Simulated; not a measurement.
# AlBH₂ (triplet): correlated methods under varied settings at distance B1–H3 = 3.202 Å, part 2 of 2

Gaussian basis; the settings change from run to run.

## 7. MRCISD+Q(relaxed)(10,7)/6-31G

in.yaml reads:

```yaml
crystal:
  periodic: [false, false, false]
  atoms:
    - {symbol: B, position_ang: [0.000000, -0.045811, 1.346906]}
    - {symbol: Al, position_ang: [0.000000, -0.045811, -0.711371]}
    - {symbol: H, position_ang: [0.000000, 2.841091, 2.732041]}
    - {symbol: H, position_ang: [0.000000, -1.123423, 1.863944]}
basis:
  gaussian: {orbitals: 6-31G}
magnetization: {spin_polarized: false, initial_magnetization: 2}
correlation: {method: fic_mrcisd_q_relaxed, electrons: all, active_space: {window: {electrons: 10, orbitals: 7}, states: [{multiplicity: 3, weights: [0.5, 1, 1, 1]}, {multiplicity: 5, weights: [1]}]}}
```

Launch:

```bash
$ dft run in.yaml --threads 1 --pin off --events-out ev --progress --plain --max-ram 2393MiB
```

The program printed, cut to the lines that bear on the results:

```text
Functional definition: HF
  name "HF"
  cite "Fock, Z. Phys. 61, 126 (1930) doi:10.1007/BF01340294"
  parent pbe
[...]
560 factors; integrals over basis functions are off by at most 1.5e-7 eV
[...]
mean field -7279.23035704 eV, -267.5067815817 hartree, gradient 1.8e-6 eV, S^2 2.000000; 10 other end points of the search recorded, 0 dependent functions left out
reference -7279.23035704 eV, -267.5067815817 hartree; 11, 9 occupied and 15, 17 virtual orbitals, 560 factors
state -7279.35317700 eV, -267.5112951318 hartree
state -7279.28251417 eV, -267.5086983209 hartree
state -7279.19423912 eV, -267.5054542727 hartree
state -7277.85317095 eV, -267.4561709263 hartree
contracted CI cycle   1: correlation 0.00000000 eV, 0.0000000000 hartree, residual 1.05e1 eV
contracted CI cycle   2: correlation -2.21319779 eV, -0.0813335187 hartree, residual 2.79e0 eV
contracted CI cycle   3: correlation -2.41628742 eV, -0.0887969248 hartree, residual 1.10e0 eV
[...]
contracted CI cycle   4: correlation -2.38352943 eV, -0.0875930910 hartree, residual 5.51e-1 eV
contracted CI cycle   5: correlation -2.39463152 eV, -0.0880010853 hartree, residual 3.09e-1 eV
contracted CI cycle   6: correlation -2.39768487 eV, -0.0881132936 hartree, residual 1.53e-1 eV
contracted CI cycle   7: correlation -2.39829648 eV, -0.0881357701 hartree, residual 7.17e-2 eV
contracted CI cycle   8: correlation -2.39848338 eV, -0.0881426383 hartree, residual 4.50e-2 eV
contracted CI cycle   9: correlation -2.39854013 eV, -0.0881447239 hartree, residual 2.20e-2 eV
contracted CI cycle  10: correlation -2.39855325 eV, -0.0881452061 hartree, residual 8.77e-3 eV
contracted CI cycle  11: correlation -2.39855537 eV, -0.0881452839 hartree, residual 4.07e-3 eV
contracted CI cycle  12: correlation -2.39855569 eV, -0.0881452958 hartree, residual 1.51e-3 eV
state -7279.14798792 eV, -267.5037545724 hartree; corrected -7281.82919214 eV, -267.6022870100 hartree
WARN: 1 active orbitals are nearly empty or full. The corrections depend on them more than the energy does, and are more stable in an active space without them
Total energy: -7281.67779762 eV, -267.5967233640 hartree
```

Run time: 11 s. Hardware: 1 thread of Arm Neoverse V1, shared host.

From the report: 220 determinants; active occupations (of the averaged states) 2.00, 2.00, 2.00, 1.33, 1.01, 0.88, 0.78. The report marks this result as in doubt.

## 8. CCSDT on UHF/6-31G

in.yaml reads:

```yaml
crystal:
  periodic: [false, false, false]
  atoms:
    - {symbol: B, position_ang: [0.000000, -0.045811, 1.346906]}
    - {symbol: Al, position_ang: [0.000000, -0.045811, -0.711371]}
    - {symbol: H, position_ang: [0.000000, 2.841091, 2.732041]}
    - {symbol: H, position_ang: [0.000000, -1.123423, 1.863944]}
basis:
  gaussian: {orbitals: 6-31G}
magnetization: {spin_polarized: true, initial_magnetization: 2}
correlation: {method: ccsdt, electrons: outside_noble_gas}
scf: {omitted_lower_state_checks: [cluster_reference]}
output: {forces: true}
```

Same command.

The program printed, cut to the lines that bear on the results:

```text
Functional definition: HF
  name "HF"
  cite "Fock, Z. Phys. 61, 126 (1930) doi:10.1007/BF01340294"
  parent pbe
[...]
560 factors; integrals over basis functions are off by at most 1.5e-7 eV
[...]
mean field -7279.48846449 eV, -267.5162668556 hartree, gradient 2.4e-6 eV, S^2 2.557443; 23 other end points of the search recorded, 0 dependent functions left out
6 core orbitals not correlated: weight in the atoms' cores, before any rotation towards them, 1.000 or more for the frozen orbitals, at most 0.000 for the correlated occupied ones
reference -7279.48846449 eV, -267.5162668556 hartree; 5, 3 occupied and 15, 17 virtual orbitals, 560 factors
second order -1.48231293 eV of doubles, -0.00000000 eV of singles
cycle   1  -1.87968230 eV  change   -4.0e-1 eV  update   7.8e-2
[...]
cycle  61  -2.36585434 eV  change    2.3e-8 eV  update   8.7e-8
WARN: the results are in doubt because among natural orbitals full CI differs from the method by -0.147 eV
[...]
WARN: the results are in doubt because the forces break the atoms' symmetry
Total energy: -7281.85431883 eV, -267.6032103988 hartree
Atom 0 at     0.000000    -0.045811     1.346906 Å, force     0.004876    -0.007070     1.079122 eV/Å
Atom 1 at     0.000000    -0.045811    -0.711371 Å, force    -0.001306     0.330575    -1.988042 eV/Å
Atom 2 at     0.000000     2.841091     2.732041 Å, force    -0.000970     0.117977     0.059074 eV/Å
Atom 3 at     0.000000    -1.123423     1.863944 Å, force    -0.002600    -0.441482     0.849846 eV/Å
Dipole moment:     0.007764    -0.061824     0.058417 e Å
In doubt: the forces break the atoms' symmetry
In doubt: among natural orbitals full CI differs from the method by -0.147 eV
Checks for a lower state left out: cluster_reference
```

It took 45 s on 1 thread of Arm Neoverse V1, shared host.

From the report: ⟨S²⟩ of the determinant 2.557 (pure triplet: 2.00); correlation -2.3659 eV; T1 0.186; largest double amplitude 0.12. The determinant is far from a pure spin state, so its energy mixes those of several spin states (harmless only where they are near-degenerate, as at dissociation). The program marks this result as in doubt; its last lines say why.

## 9. BCCD(T) on UHF/6-31G

Edit in.yaml of step 8 so:

```diff
@@ -10,4 +10,4 @@
 magnetization: {spin_polarized: true, initial_magnetization: 2}
-correlation: {method: ccsdt, electrons: outside_noble_gas}
-scf: {omitted_lower_state_checks: [cluster_reference]}
+hamiltonian: {pseudopotentials: {relativity: scalar}}
+correlation: {method: bccd_t, electrons: outside_noble_gas}
 output: {forces: true}
```

Launched as before.

The program printed, cut to the lines that bear on the results:

```text
Functional definition: HF
  name "HF"
  cite "Fock, Z. Phys. 61, 126 (1930) doi:10.1007/BF01340294"
  parent pbe
[...]
328 factors; integrals over basis functions are off by at most 2.5e-4 eV
[...]
mean field -7290.45745505 eV, -267.9193698235 hartree, gradient 2.3e-6 eV, S^2 2.554346; 31 other end points of the search recorded, 0 dependent functions left out
determinant -7290.45745505 eV, -267.9193698235 hartree, with singles and doubles -7292.72299002 eV, -268.0026266980 hartree
determinant -7290.38554937 eV, -267.9167273386 hartree, with singles and doubles -7292.72429590 eV, -268.0026746883 hartree
determinant -7290.37256001 eV, -267.9162499883 hartree, with singles and doubles -7292.67543751 eV, -268.0008791754 hartree
determinant -7290.34213992 eV, -267.9151320706 hartree, with singles and doubles -7292.81981053 eV, -268.0061847863 hartree
[...]
6 core orbitals not correlated: weight in the atoms' cores, before any rotation towards them, 1.000 or more for the frozen orbitals, at most 0.000 for the correlated occupied ones
reference -7290.03675425 eV, -267.9039093544 hartree; 5, 3 occupied and 15, 17 virtual orbitals, 328 factors
second order -1.89926367 eV of doubles, -0.00000000 eV of singles
cycle   1  -2.85683917 eV  change    2.9e-4 eV  update   3.9e-2
[...]
cycle  30  -2.82847125 eV  change   -4.0e-7 eV  update   9.3e-7
perturbative correction -0.13700493 eV, -0.0050348383 hartree
[...]
Total energy: -7293.00223043 eV, -268.0128885938 hartree
Relativity: scalar
Atom 0 at     0.000000    -0.045811     1.346906 Å, force     0.000000     0.281541     0.076387 eV/Å
Atom 1 at     0.000000    -0.045811    -0.711371 Å, force     0.000000     0.240666    -0.732594 eV/Å
Atom 2 at     0.000000     2.841091     2.732041 Å, force     0.000000    -0.057458    -0.027267 eV/Å
Atom 3 at     0.000000    -1.123423     1.863944 Å, force    -0.000000    -0.464749     0.683473 eV/Å
Dipole moment:    -0.000000     0.079474    -0.150008 e Å
```

Run time: 6 s. Hardware: 1 thread of Arm Neoverse V1, shared host.

From the report: ⟨S²⟩ of the determinant 2.073 (pure triplet: 2.00); correlation -2.9655 eV; largest double amplitude 0.13.

## 10. MRCISD+Q(relaxed)(6,4)/6-31G

in.yaml reads:

```yaml
crystal:
  periodic: [false, false, false]
  atoms:
    - {symbol: B, position_ang: [0.000000, -0.045811, 1.346906]}
    - {symbol: Al, position_ang: [0.000000, -0.045811, -0.711371]}
    - {symbol: H, position_ang: [0.000000, 2.841091, 2.732041]}
    - {symbol: H, position_ang: [0.000000, -1.123423, 1.863944]}
basis:
  gaussian: {orbitals: 6-31G}
magnetization: {spin_polarized: false, initial_magnetization: 2}
correlation: {method: fic_mrcisd_q_relaxed, electrons: valence, active_space: {window: {electrons: 6, orbitals: 4}}}
scf: {lower_state_search: off}
```

Same command.

The program printed, cut to the lines that bear on the results:

```text
Functional definition: HF
  name "HF"
  cite "Fock, Z. Phys. 61, 126 (1930) doi:10.1007/BF01340294"
  parent pbe
[...]
328 factors; integrals over basis functions are off by at most 2.5e-4 eV
[...]
mean field -7279.03673295 eV, -267.4996660275 hartree, gradient 1.8e-6 eV, S^2 2.000000; 0 other end points of the search recorded, 0 dependent functions left out
reference -7279.03673295 eV, -267.4996660275 hartree; 11, 9 occupied and 15, 17 virtual orbitals, 328 factors
state -7279.23035669 eV, -267.5067815688 hartree
contracted CI cycle   1: correlation -0.00000000 eV, -0.0000000000 hartree, residual 8.90e0 eV
contracted CI cycle   2: correlation -2.10018740 eV, -0.0771804635 hartree, residual 2.12e0 eV
contracted CI cycle   3: correlation -2.26968318 eV, -0.0834093185 hartree, residual 1.06e0 eV
contracted CI cycle   4: correlation -2.31043097 eV, -0.0849067722 hartree, residual 4.95e-1 eV
[...]
contracted CI cycle  10: correlation -2.32635128 eV, -0.0854918326 hartree, residual 1.05e-2 eV
contracted CI cycle  11: correlation -2.32635595 eV, -0.0854920042 hartree, residual 6.03e-3 eV
contracted CI cycle  12: correlation -2.32635760 eV, -0.0854920651 hartree, residual 3.12e-3 eV
contracted CI cycle  13: correlation -2.32635802 eV, -0.0854920802 hartree, residual 1.90e-3 eV
contracted CI cycle  14: correlation -2.32635817 eV, -0.0854920859 hartree, residual 1.12e-3 eV
contracted CI cycle  15: correlation -2.32635823 eV, -0.0854920880 hartree, residual 6.61e-4 eV
contracted CI cycle  16: correlation -2.32635825 eV, -0.0854920889 hartree, residual 4.80e-4 eV
state -7279.23035669 eV, -267.5067815688 hartree; corrected -7281.82852518 eV, -267.6022624997 hartree
WARN: 2 active orbitals are nearly empty or full. The corrections depend on them more than the energy does, and are more stable in an active space without them
Total energy: -7281.82852518 eV, -267.6022624997 hartree
Checks for a lower state left out: stability, starts, cluster_reference, orbital_swaps, neighbouring_geometries, increment
```

Wall time 0.51 s (1 thread of Arm Neoverse V1, shared host).

From the report: 16 determinants; active occupations 2.00, 2.00, 1.00, 1.00. The report marks this result as in doubt.

## 11. All runs side by side

Where basis and cores are those of an earlier FCI/6-31G run (-7282.1031 eV), and the state is the same kind, the miss against it is given. † marks a result that the program doubts.

```tsv
level	correlated	functions	energy (eV)	from FCI (meV)	time
CCSD(T) on UHF/6-31G	outside noble gas	26	-7282.0399	63.2	7.5 s
CASSCF(4,3)/6-31G (beside a point charge)		26	-7279.1725		1.7 s
CCSD on UHF/6-31G (relativity set) †	outside noble gas	26	-7292.8939		4.7 s
BCCD(T) on UHF/6-31G	outside noble gas	26	-7282.0317	71.4	5.5 s
CASSCF(10,6)/6-31G		26	-7279.2304	2872.8	1.8 s
MRCISD+Q(relaxed)(10,7)/6-31G (mean of several states) †	all	26	-7281.6778		11 s
CCSDT on UHF/6-31G †	outside noble gas	26	-7281.8543	248.8	45 s
BCCD(T) on UHF/6-31G (relativity set)	outside noble gas	26	-7293.0022		6 s
MRCISD+Q(relaxed)(6,4)/6-31G †	valence	26	-7281.8285		0.51 s
```

## 12. What came out

This closing draws on all 2 parts.

```
quantity                                   value
    runs                                       9
quickest  MRCISD+Q(relaxed)(6,4)/6-31G †, 0.51 s
 slowest              CCSDT on UHF/6-31G †, 45 s
```

In words: Total energies in different bases, with other cores or another treatment of relativity can't be set against each other. CCSDT on UHF/6-31G † took 88 times as long as MRCISD+Q(relaxed)(6,4)/6-31G †; the jobs differ in more than the method. Among the correlated runs with a miss given, it spans +63 to +249 meV. Hartree-Fock, CASSCF and CASCI lack dynamic correlation by design.
